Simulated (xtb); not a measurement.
xtb input (GFN2-xTB):

```bash
xtb mol.xyz --gfn 2 --sp --chrg -1 --uhf 0
```
mol.xyz:
```
6

C      0.00327342     0.02137882     0.11257968
C      0.09532447     0.42175209     1.31948097
C     -0.04988734    -0.27325839    -1.20303702
H     -0.15282464    -0.23863109     2.15258061
H      0.80620451    -0.68175225    -1.73348371
H     -0.94564319    -0.09885182    -1.79323865
```

Output:

```
           -------------------------------------------------
          |                Calculation Setup                |
           -------------------------------------------------

           -------------------------------------------------
          |                 G F N 2 - x T B                 |
           -------------------------------------------------

        Reference                      10.1021/acs.jctc.8b01176
      * Hamiltonian:
        H0-scaling (s, p, d)           1.850000    2.230000    2.230000
        zeta-weighting                 0.500000
      * Dispersion:
        s8                             2.700000
        a1                             0.520000
        a2                             5.000000
        s9                             5.000000
      * Repulsion:
        kExp                           1.500000    1.000000
        rExp                           1.000000
      * Coulomb:
        alpha                          2.000000
        third order                    shell-resolved
        anisotropic                    true
        a3                             3.000000
        a5                             4.000000
        cn-shift                       1.200000
        cn-exp                         4.000000
        max-rad                        5.000000

          ...................................................
          :                      SETUP                      :
          :.................................................:
          :  # basis functions                  15          :
          :  # atomic orbitals                  15          :
          :  # shells                            9          :
          :  # electrons                        16          :
          :  max. iterations                   250          :
          :  Hamiltonian                  GFN2-xTB          :
          :  restarted?                      false          :
          :  GBSA solvation                  false          :
          :  PC potential                    false          :
          :  electronic temp.          300.0000000     K    :
          :  accuracy                    1.0000000          :
          :  -> integral cutoff          0.2500000E+02      :
          :  -> integral neglect         0.1000000E-07      :
          :  -> SCF convergence          0.1000000E-05 Eh   :
          :  -> wf. convergence          0.1000000E-03 e    :
          :  Broyden damping             0.4000000          :
          :  net charge                         -1          :
          :  unpaired electrons                  0          :
          ...................................................

 iter      E             dE          RMSdq      gap      omega  full diag
   1     -8.1017610 -0.810176E+01  0.694E+00    4.61       0.0  T
   2     -8.0996788  0.208225E-02  0.452E+00    4.01       1.0  T
   3     -8.1008014 -0.112265E-02  0.339E+00    4.35       1.0  T
   4     -8.1407493 -0.399479E-01  0.611E-01    4.36       1.0  T
   5     -8.1414993 -0.749964E-03  0.238E-01    4.26       1.0  T
   6     -8.1415920 -0.927163E-04  0.103E-01    4.30       1.0  T
   7     -8.1416152 -0.232684E-04  0.411E-02    4.29       1.0  T
   8     -8.1416193 -0.401860E-05  0.497E-03    4.30       8.2  T
   9     -8.1416193 -0.782192E-07  0.156E-03    4.30      26.1  T
  10     -8.1416194 -0.657850E-08  0.193E-04    4.30     211.5  T
  11     -8.1416194  0.645350E-11  0.978E-05    4.30     417.3  T

   *** convergence criteria satisfied after 11 iterations ***

         #    Occupation            Energy/Eh            Energy/eV
      -------------------------------------------------------------
         1        2.0000           -0.3234790              -8.8023
         2        2.0000           -0.3010855              -8.1930
         3        2.0000           -0.2457394              -6.6869
         4        2.0000           -0.2293175              -6.2400
         5        2.0000           -0.1933849              -5.2623
         6        2.0000           -0.1324290              -3.6036
         7        2.0000           -0.1019937              -2.7754
         8        2.0000           -0.0450134              -1.2249 (HOMO)
         9                          0.1128752               3.0715 (LUMO)
        10                          0.1148328               3.1248
        11                          0.3704707              10.0810
        12                          0.4850054              13.1977
        13                          0.5506565              14.9841
       ...                                ...                  ...
        15                          1.3143669              35.7657
      -------------------------------------------------------------
                  HL-Gap            0.1578886 Eh            4.2964 eV
             Fermi-level            0.0339309 Eh            0.9233 eV

 SCC (total)                   0 d,  0 h,  0 min,  0.007 sec
 SCC setup                      ...        0 min,  0.000 sec (  1.745%)
 Dispersion                     ...        0 min,  0.000 sec (  0.545%)
 classical contributions        ...        0 min,  0.000 sec (  0.220%)
 integral evaluation            ...        0 min,  0.000 sec (  5.336%)
 iterations                     ...        0 min,  0.006 sec ( 83.492%)
 molecular gradient             ...        0 min,  0.001 sec (  7.108%)
 printout                       ...        0 min,  0.000 sec (  1.395%)

         :::::::::::::::::::::::::::::::::::::::::::::::::::::
         ::                     SUMMARY                     ::
         :::::::::::::::::::::::::::::::::::::::::::::::::::::
         :: total energy              -7.977133287042 Eh    ::
         :: gradient norm              0.032010744829 Eh/a0 ::
         :: HOMO-LUMO gap              4.296367926760 eV    ::
         ::.................................................::
         :: SCC energy                -8.141619366037 Eh    ::
         :: -> isotropic ES            0.146356803724 Eh    ::
         :: -> anisotropic ES          0.014851271182 Eh    ::
         :: -> anisotropic XC          0.007779638364 Eh    ::
         :: -> dispersion             -0.002894479606 Eh    ::
         :: repulsion energy           0.164486078996 Eh    ::
         :: add. restraining           0.000000000000 Eh    ::
         :: total charge              -1.000000000000 e     ::
         :::::::::::::::::::::::::::::::::::::::::::::::::::::

           -------------------------------------------------
          |                Property Printout                |
           -------------------------------------------------

    * Orbital Energies and Occupations

         #    Occupation            Energy/Eh            Energy/eV
      -------------------------------------------------------------
         1        2.0000           -0.3234790              -8.8023
         2        2.0000           -0.3010855              -8.1930
         3        2.0000           -0.2457394              -6.6869
         4        2.0000           -0.2293175              -6.2400
         5        2.0000           -0.1933849              -5.2623
         6        2.0000           -0.1324290              -3.6036
         7        2.0000           -0.1019937              -2.7754
         8        2.0000           -0.0450134              -1.2249 (HOMO)
         9                          0.1128752               3.0715 (LUMO)
        10                          0.1148328               3.1248
        11                          0.3704707              10.0810
        12                          0.4850054              13.1977
        13                          0.5506565              14.9841
        14                          0.6397659              17.4089
Note: The following floating-point exceptions are signalling: IEEE_UNDERFLOW_FLAG IEEE_DENORMAL
normal termination of xtb
        15                          1.3143669              35.7657
      -------------------------------------------------------------
                  HL-Gap            0.1578886 Eh            4.2964 eV
             Fermi-level            0.0339309 Eh            0.9233 eV

     #   Z          covCN         q      C6AA      α(0)
     1   6 C        1.961    -0.117    34.319     9.461
     2   6 C        1.906    -0.334    41.601    10.417
     3   6 C        2.831    -0.204    33.377     9.467
     4   1 H        0.924    -0.117     6.183     3.889
     5   1 H        0.925    -0.115     6.104     3.864
     6   1 H        0.925    -0.115     6.104     3.864

 Mol. C6AA /au·bohr⁶  :        650.668893
 Mol. C8AA /au·bohr⁸  :      15145.299857
 Mol. α(0) /au        :         40.959764

Wiberg/Mayer (AO) data.
largest (>0.10) Wiberg bond orders for each atom

 ---------------------------------------------------------------------------
     #   Z sym  total        # sym  WBO       # sym  WBO       # sym  WBO
 ---------------------------------------------------------------------------
     1   6 C    3.948 --     2 C    2.323     3 C    1.606
     2   6 C    3.518 --     1 C    2.323     4 H    0.927     3 C    0.208
     3   6 C    3.767 --     1 C    1.606     6 H    0.955     5 H    0.955
                             2 C    0.208
     4   1 H    0.986 --     2 C    0.927
     5   1 H    0.987 --     3 C    0.955
     6   1 H    0.987 --     3 C    0.955
 ---------------------------------------------------------------------------

Topologies differ in total number of bonds
Writing topology from bond orders to xtbtopo.mol

molecular dipole:
                 x           y           z       tot (Debye)
 q only:        0.022       0.056      -0.105
   full:       -0.095      -0.319      -0.334       1.198
molecular quadrupole (traceless):
                xx          xy          yy          xz          yz          zz
 q only:        3.393       0.171       3.648      -0.268      -1.869      -7.041
  q+dip:        2.370      -0.230       1.468      -0.645      -2.581      -3.837
   full:        3.423      -0.478       1.795      -0.751      -3.157      -5.217

           -------------------------------------------------
          | TOTAL ENERGY               -7.977133287042 Eh   |
          | GRADIENT NORM               0.032010744829 Eh/α |
          | HOMO-LUMO GAP               4.296367926760 eV   |
           -------------------------------------------------

------------------------------------------------------------------------
------------------------------------------------------------------------
 total:
 SCF:
```
